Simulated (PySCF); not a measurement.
PySCF input (BP86/def2-TZVPD):

```python
from pyscf import gto, scf, dft

mol = gto.M(
    atom='''
    C     0.11017686   -0.00298019    1.00069413
    C     0.00657930   -0.64353847   -0.44488908
    C    -0.02122354    0.64794511   -0.43798179
    H    -0.92943803   -0.02760792    1.42083811
    H     0.21074686   -1.50598837   -1.07199433
    H     0.14549544    1.52503758   -1.05578336
    ''',
    basis='def2-tzvpd',
    charge=-1,
    spin=0,
    verbose=4,
)

mf = dft.RKS(mol, xc='bp86').density_fit(auxbasis='def2-universal-jkfit')
mf.grids.level = 3
mf.conv_tol = 1e-9
mf.max_cycle = 100
mf.max_memory = 1500
mf.kernel()
if not mf.converged:
    mf = mf.newton()
    mf.kernel(mf.make_rdm1())
mf.analyze()
```

Output:

```
PySCF version 2.14.0

[INPUT] verbose = 4
[INPUT] num. atoms = 6
[INPUT] num. electrons = 22
[INPUT] charge = -1
[INPUT] spin (= nelec alpha-beta = 2S) = 0
[INPUT] symmetry False subgroup None
[INPUT] Mole.unit = angstrom
[INPUT] Symbol           X                Y                Z      unit          X                Y                Z       unit  Magmom
[INPUT]  1 C      0.110176860000  -0.002980190000   1.000694130000 AA    0.208204090665  -0.005631742899   1.891037840160 Bohr   0.0
[INPUT]  2 C      0.006579300000  -0.643538470000  -0.444889080000 AA    0.012433075091  -1.216111458922  -0.840718517010 Bohr   0.0
[INPUT]  3 C     -0.021223540000   0.647945110000  -0.437981790000 AA   -0.040106677994   1.224438801651  -0.827665630647 Bohr   0.0
[INPUT]  4 H     -0.929438030000  -0.027607920000   1.420838110000 AA   -1.756383326455  -0.052171407669   2.684994895245 Bohr   0.0
[INPUT]  5 H      0.210746860000  -1.505988370000  -1.071994330000 AA    0.398253847012  -2.845905566080  -2.025775690787 Bohr   0.0
[INPUT]  6 H      0.145495440000   1.525037580000  -1.055783360000 AA    0.274946533973   2.881903355869  -1.995141397273 Bohr   0.0

nuclear repulsion = 56.1959294242992
number of shells = 54
number of NR pGTOs = 189
number of NR cGTOs = 138
basis = def2-tzvpd
ecp = {}

******** <class 'pyscf.df.df_jk.DFRKS'> ********
method = DFRKS
initial guess = minao
damping factor = 0
level_shift factor = 0
DIIS = <class 'pyscf.scf.diis.CDIIS'>
diis_start_cycle = 1
diis_space = 8
diis_damp = 0
SCF conv_tol = 1e-09
SCF conv_tol_grad = None
SCF max_cycles = 100
direct_scf = False
XC library pyscf.dft.libxc version 7.1.2
    S. Lehtola, C. Steigemann, M. J. T. Oliveira, and M. A. L. Marques,  SoftwareX 7, 1–5 (2018)
XC functionals = bp86
    A. D. Becke,  Phys. Rev. A 38, 3098 (1988)
    J. P. Perdew,  Phys. Rev. B 33, 8822 (1986)
    J. P. Perdew,  Phys. Rev. B 34, 7406–7406 (1986)
radial grids:
    Treutler-Ahlrichs [JCP 102, 346 (1995); DOI:10.1063/1.469408] (M4) radial grids

becke partition: Becke, JCP 88, 2547 (1988); DOI:10.1063/1.454033
pruning grids: <function nwchem_prune>
grids dens level: 3
symmetrized grids: False
atomic radii adjust function: <function treutler_atomic_radii_adjust>
small_rho_cutoff = 0
Set gradient conv threshold to 3.16228e-05
Initial guess from minao.
tot grids = 71784
init E= -116.178806816175
  HOMO = -0.216235961477828  LUMO = -0.0972125042325196  gap/eV = 3.23879
cycle= 1 E= -115.832197646797  delta_E= 0.347  |g|= 0.652  |ddm|=  2.3
  HOMO = 0.168584590367976  LUMO = 0.18520963674188  gap/eV = 0.45239
cycle= 2 E= -114.321826302181  delta_E= 1.51  |g|= 1.86  |ddm|=  419
[...]
cycle= 14 E= -115.982223915407  delta_E= -2.27e-13  |g|= 1.2e-07  |ddm|= 3.05e-05
  HOMO = 0.0973984203905331  LUMO = 0.153215882916603  gap/eV = 1.51887
Extra cycle  E= -115.982223915407  delta_E= -1.14e-13  |g|= 2.6e-07  |ddm|= 4.56e-06
converged SCF energy = -115.982223915407
**** SCF Summaries ****
Total Energy =                        -115.982223915407118
Nuclear Repulsion Energy =              56.195929424299166
One-electron Energy =                 -270.925845017433232
Two-electron Energy =                   98.747691677726962
Two-electron Coulomb Energy =          116.225173539750301
DFT Exchange-Correlation Energy =      -17.477481862023343
HOMO-LUMO gap [eV] =                     1.518870519453780
**** MO energy ****
MO #1   energy= -9.69414149126808  occ= 2
MO #2   energy= -9.69316298838637  occ= 2
MO #3   energy= -9.65261739497743  occ= 2
MO #4   energy= -0.54414527948078  occ= 2
MO #5   energy= -0.296942018704922 occ= 2
MO #6   energy= -0.295671278082744 occ= 2
MO #7   energy= -0.200266499850478 occ= 2
MO #8   energy= -0.110130676529323 occ= 2
MO #9   energy= -0.0353061188031192 occ= 2
MO #10  energy= -0.0135286727737341 occ= 2
MO #11  energy= 0.0973984203905331 occ= 2
MO #12  energy= 0.153215882916603  occ= 0
MO #13  energy= 0.16006528591031   occ= 0
MO #14  energy= 0.167746103595898  occ= 0
MO #15  energy= 0.184468673097342  occ= 0
MO #16  energy= 0.228844006127449  occ= 0
MO #17  energy= 0.26118038875542   occ= 0
MO #18  energy= 0.266342284591566  occ= 0
MO #19  energy= 0.278583663842726  occ= 0
MO #20  energy= 0.287971358674015  occ= 0
MO #21  energy= 0.291468367799381  occ= 0
MO #22  energy= 0.327012667183381  occ= 0
MO #23  energy= 0.333322868787877  occ= 0
MO #24  energy= 0.337688744649399  occ= 0
MO #25  energy= 0.363857943291978  occ= 0
MO #26  energy= 0.367528183389955  occ= 0
MO #27  energy= 0.370770044811682  occ= 0
MO #28  energy= 0.389501935927871  occ= 0
MO #29  energy= 0.394198559422574  occ= 0
MO #30  energy= 0.398464548483685  occ= 0
MO #31  energy= 0.416242822992741  occ= 0
MO #32  energy= 0.416950891306213  occ= 0
MO #33  energy= 0.43661004219206   occ= 0
MO #34  energy= 0.460156009060963  occ= 0
MO #35  energy= 0.473687960985089  occ= 0
MO #36  energy= 0.480478798148819  occ= 0
MO #37  energy= 0.485189466158302  occ= 0
MO #38  energy= 0.509664999773639  occ= 0
MO #39  energy= 0.528816222942551  occ= 0
MO #40  energy= 0.53774398155158   occ= 0
MO #41  energy= 0.538239532363261  occ= 0
MO #42  energy= 0.567262031467351  occ= 0
MO #43  energy= 0.574020861187202  occ= 0
MO #44  energy= 0.592080986689363  occ= 0
MO #45  energy= 0.622108340269234  occ= 0
MO #46  energy= 0.63172210220254   occ= 0
MO #47  energy= 0.649470012530927  occ= 0
MO #48  energy= 0.685898727997134  occ= 0
MO #49  energy= 0.712454712747379  occ= 0
MO #50  energy= 0.71278066243842   occ= 0
MO #51  energy= 0.715748709394225  occ= 0
MO #52  energy= 0.73911367927991   occ= 0
MO #53  energy= 0.757753124120744  occ= 0
MO #54  energy= 0.788623434887999  occ= 0
MO #55  energy= 0.820054037230162  occ= 0
MO #56  energy= 0.822116994052525  occ= 0
MO #57  energy= 0.828756962679269  occ= 0
MO #58  energy= 0.874296003549858  occ= 0
MO #59  energy= 0.899519761870053  occ= 0
MO #60  energy= 0.936042761007908  occ= 0
MO #61  energy= 1.00328191044411   occ= 0
MO #62  energy= 1.02813818197335   occ= 0
MO #63  energy= 1.07965100428045   occ= 0
MO #64  energy= 1.12461687732337   occ= 0
MO #65  energy= 1.21691346170136   occ= 0
MO #66  energy= 1.22018211531017   occ= 0
MO #67  energy= 1.2711789085645    occ= 0
MO #68  energy= 1.29532452134244   occ= 0
MO #69  energy= 1.30441390473053   occ= 0
MO #70  energy= 1.33779245738681   occ= 0
MO #71  energy= 1.37916548452178   occ= 0
MO #72  energy= 1.44595940426521   occ= 0
MO #73  energy= 1.48214965511698   occ= 0
MO #74  energy= 1.51424534835326   occ= 0
MO #75  energy= 1.60513786699912   occ= 0
MO #76  energy= 1.73862186938838   occ= 0
MO #77  energy= 1.84718838428481   occ= 0
MO #78  energy= 1.91740700934969   occ= 0
MO #79  energy= 1.92596679076729   occ= 0
MO #80  energy= 1.93860076706168   occ= 0
MO #81  energy= 1.94616467181916   occ= 0
MO #82  energy= 1.96263962661154   occ= 0
MO #83  energy= 2.02715481706283   occ= 0
MO #84  energy= 2.03995909322623   occ= 0
MO #85  energy= 2.09641583656867   occ= 0
MO #86  energy= 2.14896843040705   occ= 0
MO #87  energy= 2.16751400101015   occ= 0
MO #88  energy= 2.23114169441501   occ= 0
MO #89  energy= 2.27762429142612   occ= 0
MO #90  energy= 2.36701487119541   occ= 0
MO #91  energy= 2.4522793039379    occ= 0
MO #92  energy= 2.46854846286103   occ= 0
MO #93  energy= 2.54547799177751   occ= 0
MO #94  energy= 2.65933321298498   occ= 0
MO #95  energy= 2.66728266833946   occ= 0
MO #96  energy= 2.70200635261701   occ= 0
MO #97  energy= 2.73195674977499   occ= 0
MO #98  energy= 2.81614803229267   occ= 0
MO #99  energy= 2.83440271008146   occ= 0
MO #100 energy= 2.88852329975638   occ= 0
MO #101 energy= 2.88955219702132   occ= 0
MO #102 energy= 2.92489239535858   occ= 0
MO #103 energy= 2.96101626977079   occ= 0
MO #104 energy= 3.03299208575583   occ= 0
MO #105 energy= 3.10598018918918   occ= 0
MO #106 energy= 3.12091625923663   occ= 0
MO #107 energy= 3.20424998771777   occ= 0
[...]
```
